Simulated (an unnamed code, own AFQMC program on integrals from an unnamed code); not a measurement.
# Al2H3 (doublet): AFQMC on the coupled-cluster ladder at scale of all distances = 1.999, cc-pVDZ, part 2 of 2

unnamed code, Gaussian basis, and an in-house AFQMC program on its integrals; all values are calculated; cc-pVDZ, frozen cores. The steps go on from the part before.

## Step 12: CCSD(T) on ROHF

in.yaml

```yaml
crystal:
  periodic: [false, false, false]
  atoms:
    - {symbol: Al, position_ang: [0.000000, 0.000000, 2.414828]}
    - {symbol: Al, position_ang: [0.000000, 0.000000, -2.493764]}
    - {symbol: H, position_ang: [0.000000, 2.806949, 3.892009]}
    - {symbol: H, position_ang: [0.000000, -2.806949, 3.892009]}
    - {symbol: H, position_ang: [0.000000, 0.000000, -5.670969]}
basis:
  gaussian: {orbitals: cc-pVDZ}
magnetization: {spin_polarized: false, initial_magnetization: 1}
correlation: {method: ccsd_t, electrons: outside_noble_gas, hamiltonian_folder: ham}
```

The run is started by

```sh
$ dft run in.yaml --threads 1 --pin off --events-out ev --progress --plain --max-ram 1382MiB
```

What it wrote, cut to the lines that bear on the results:

```text
Functional definition: HF
  name "HF"
  cite "Fock, Z. Phys. 61, 126 (1930) doi:10.1007/BF01340294"
  parent pbe
[...]
490 factors; integrals over basis functions are off by at most 5.4e-4 eV
[...]
mean field -13202.73080918 eV, -485.1914081050 hartree, gradient 1.4e-6 eV, S^2 0.750000; 10 other end points of the search recorded, 0 dependent functions left out
[...]
determinant -13202.73080918 eV, -485.1914081050 hartree, with singles and doubles -13207.80063028 eV, -485.3777205941 hartree
determinant -13201.68494515 eV, -485.1529733109 hartree, with singles and doubles -13207.27971397 eV, -485.3585772725 hartree
determinant -13201.05331671 eV, -485.1297613936 hartree, with singles and doubles -13206.37712529 eV, -485.3254077504 hartree
determinant -13202.73080918 eV, -485.1914081050 hartree, with singles and doubles -13207.83058206 eV, -485.3788213015 hartree
determinant -13201.68494515 eV, -485.1529733109 hartree, with singles and doubles -13207.82168467 eV, -485.3784943286 hartree
[...]
unrestricted determinant -13204.64011974 eV, -485.2615739738 hartree, S^2 2.3963
10 core orbitals not correlated: weight in the atoms' cores, before any rotation towards them, 1.000 or more for the frozen orbitals, at most 0.000 for the correlated occupied ones
reference -13202.73080918 eV, -485.1914081050 hartree; 5, 4 occupied and 36, 37 virtual orbitals, 490 factors
second order -3.14476552 eV of doubles, -0.00342254 eV of singles
cycle   1  -5.09977032 eV  change    2.6e-6 eV  update   6.7e-6
perturbative correction -0.25905926 eV, -0.0095202521 hartree
Total energy: -13208.08963876 eV, -485.3883414597 hartree
```

Run time: 11 s. Hardware: 1 thread of Intel Xeon 6975P-C (Granite Rapids), shared host.

From the report: correlation -5.3588 eV; T1 0.098; largest double amplitude 0.17.

This run also writes the integrals to the folder ham.

## Step 13: CCSDT(Q) on ROHF

Edit in.yaml of step 12 so:

```diff
@@ -11,2 +11,2 @@
 magnetization: {spin_polarized: false, initial_magnetization: 1}
-correlation: {method: ccsd_t, electrons: outside_noble_gas, hamiltonian_folder: ham}
+correlation: {method: ccsdt_q, electrons: outside_noble_gas}
```

The command is unchanged.

What it wrote, cut to the lines that bear on the results:

```text
Functional definition: HF
  name "HF"
  cite "Fock, Z. Phys. 61, 126 (1930) doi:10.1007/BF01340294"
  parent pbe
[...]
904 factors; integrals over basis functions are off by at most 1.8e-7 eV
[...]
mean field -13202.73079132 eV, -485.1914074488 hartree, gradient 1.4e-6 eV, S^2 0.750000; 10 other end points of the search recorded, 0 dependent functions left out
[...]
determinant -13202.73079132 eV, -485.1914074488 hartree, with singles and doubles -13207.80066696 eV, -485.3777219418 hartree
determinant -13201.68492991 eV, -485.1529727507 hartree, with singles and doubles -13207.27976387 eV, -485.3585791064 hartree
determinant -13201.05330059 eV, -485.1297608014 hartree, with singles and doubles -13206.37716994 eV, -485.3254093913 hartree
determinant -13202.73079132 eV, -485.1914074488 hartree, with singles and doubles -13207.83061400 eV, -485.3788224753 hartree
determinant -13201.68492991 eV, -485.1529727507 hartree, with singles and doubles -13207.82171346 eV, -485.3784953864 hartree
[...]
unrestricted determinant -13204.64015298 eV, -485.2615751954 hartree, S^2 2.3963
10 core orbitals not correlated: weight in the atoms' cores, before any rotation towards them, 1.000 or more for the frozen orbitals, at most 0.000 for the correlated occupied ones
reference -13202.73079132 eV, -485.1914074488 hartree; 5, 4 occupied and 36, 37 virtual orbitals, 904 factors
second order -3.14491448 eV of doubles, -0.00342249 eV of singles
cycle   1  -4.02460981 eV  change   -8.8e-1 eV  update   1.7e-1
[...]
cycle  15  -5.45361240 eV  change    1.4e-7 eV  update   1.6e-7
perturbative correction -0.01466071 eV, -0.0005387711 hartree
Total energy: -13208.19906443 eV, -485.3923627791 hartree
```

It took 60 s on 1 thread of Intel Xeon 6975P-C (Granite Rapids), shared host; peak memory 0.42 GiB.

From the report: correlation -5.4683 eV; T1 0.150; largest double amplitude 0.20.

## Step 14: Phaseless AFQMC, single-determinant trial on ROHF

It reads the integrals that the CCSD(T) run on this determinant wrote.

The run is started by

```sh
$ afqmc ham --method phaseless --trial hf --walkers 120 --populations 1 --least-time 40 --time-step 0.005 --steps-per-block 20 --equilibration-blocks 160 --max-blocks 600 --target-error 0.00216 --factor-cut 1e-05 --start spin_pure --seed 1361 --taylor-order 6
```

What it wrote:

```text
orbitals 41  electrons 5 4  factors 248 of 490
reference energy -485.19140810 Eh
CCSD correlation -0.18741314 Eh in 32 cycles, weight of the determinant in the CISD state 0.6117
energy of the start -485.191408 Eh
 block  time / (1/Eh)  mean weight  energy / Eh
     1     0.100  1.0005  -485.206792
     2     0.200  1.0007  -485.220002
     3     0.300  1.0007  -485.231517
     4     0.400  1.0007  -485.239146
     5     0.500  0.9995  -485.246713
     6     0.600  1.0003  -485.254121
     7     0.700  0.9999  -485.262404
     8     0.800  0.9996  -485.270689
     9     0.900  1.0003  -485.279468
    10     1.000  1.0002  -485.283877
    20     2.000  1.0014  -485.307152
    39     3.900  0.9995  -485.357724
    58     5.800  1.0003  -485.401129
    77     7.700  1.0002  -485.384589
    96     9.600  1.0004  -485.367822
   115    11.500  1.0004  -485.374246
   134    13.400  0.9996  -485.350929
   153    15.300  1.0010  -485.384542
   172    17.200  1.0004  -485.393342
   191    19.100  0.9991  -485.363844
   210    21.000  0.9996  -485.358664
   229    22.900  1.0000  -485.330925
   248    24.800  1.0008  -485.370144
   267    26.700  1.0010  -485.362426
   286    28.600  1.0016  -485.369444
   305    30.500  0.9980  -485.375481
   324    32.400  1.0013  -485.378769
   343    34.300  1.0005  -485.354961
   362    36.200  1.0015  -485.360696
   381    38.100  1.0014  -485.386305
   400    40.000  0.9987  -485.363755
   419    41.900  1.0028  -485.386460
   438    43.800  1.0012  -485.363159
   457    45.700  0.9993  -485.362683
   476    47.600  0.9993  -485.390831
   495    49.500  1.0003  -485.378848
   514    51.400  0.9990  -485.448463
   533    53.300  1.0010  -485.413450
   552    55.200  1.0007  -485.379648
   571    57.100  1.0009  -485.368766
   590    59.000  1.0007  -485.370494
   609    60.900  1.0006  -485.385858
   628    62.800  1.0009  -485.393900
   647    64.700  0.9983  -485.348757
   666    66.600  1.0023  -485.405966
   685    68.500  1.0027  -485.366886
   704    70.400  1.0011  -485.393599
   723    72.300  0.9998  -485.362754
   742    74.200  1.0000  -485.359210
blocks merged  error / Eh  count
     1  0.000735  600
     2  0.000979  300
     4  0.001297  150
     8  0.001663  75
    16  0.002123  37
    32  0.002541  18
    64  0.003040  9
energy -485.372706 +/- 0.002541 Eh
```

Energy -13207.6642 ± 0.0691 eV. Caveats: constraint bias not in the error.

## Step 15: All levels side by side

On the UHF determinant, counted from CCSDT(Q) (a yardstick, not exact):

```
                                                             level  energy (eV)  from CCSDT(Q) (kcal/mol)  statistical error (kcal/mol)
                                                                HF  -13204.6401                    +82.19                                       
                                                               MP2  -13206.5035                    +39.22                                       
                                                              CCSD  -13207.8595                     +7.95                                       
                                                           CCSD(T)  -13208.0013                     +4.68                                       
                                                          CCSDT(Q)  -13208.2044                      0.00                                       
               Phaseless AFQMC, CISD trial, step 0.005, 60 walkers  -13208.0474                     +3.62                          0.43
Phaseless AFQMC, single-determinant trial, step 0.005, 120 walkers  -13208.0196                     +4.26                          0.73
```

On the ROHF determinant, counted from CCSDT(Q) (a yardstick, not exact):

```
                                                             level  energy (eV)  from CCSDT(Q) (kcal/mol)  statistical error (kcal/mol)
                                                                HF  -13202.7308                   +126.10                                       
                                                               MP2  -13205.8790                    +53.50                                       
                                                              CCSD  -13207.8306                     +8.50                                       
                                                           CCSD(T)  -13208.0896                     +2.52                                       
                                                          CCSDT(Q)  -13208.1991                      0.00                                       
Phaseless AFQMC, single-determinant trial, step 0.005, 120 walkers  -13207.6642                    +12.33                          1.59
```

The functionals' totals stand on their own zeros and serve differences with other points: PBE -13224.913 eV; r2SCAN -13230.708 eV; PBE0 -13225.908 eV; B3LYP -13233.935 eV; wB97M-V -13230.751 eV; B2PLYP -13225.603 eV.

## Step 16: Summary of results

The summary covers parts 1 to 2.

| quantity | value |
| --- | --- |
| CCSD(T) on UHF from CCSDT(Q) | +4.68 kcal/mol |
| Phaseless AFQMC, CISD trial on UHF from CCSDT(Q) | +3.62 ± 0.43 kcal/mol |
| Phaseless AFQMC, single-determinant trial on UHF from CCSDT(Q) | +4.26 ± 0.73 kcal/mol |
| CCSD(T) on ROHF from CCSDT(Q) | +2.52 kcal/mol |
| Phaseless AFQMC, single-determinant trial on ROHF from CCSDT(Q) | +12.33 ± 1.59 kcal/mol |

On UHF the phaseless walk with the CISD trial lies +3.62 kcal/mol from CCSDT(Q), 8 times its error bar. Error bars are statistical and leave out the constraint, the time step and what remains of the start.
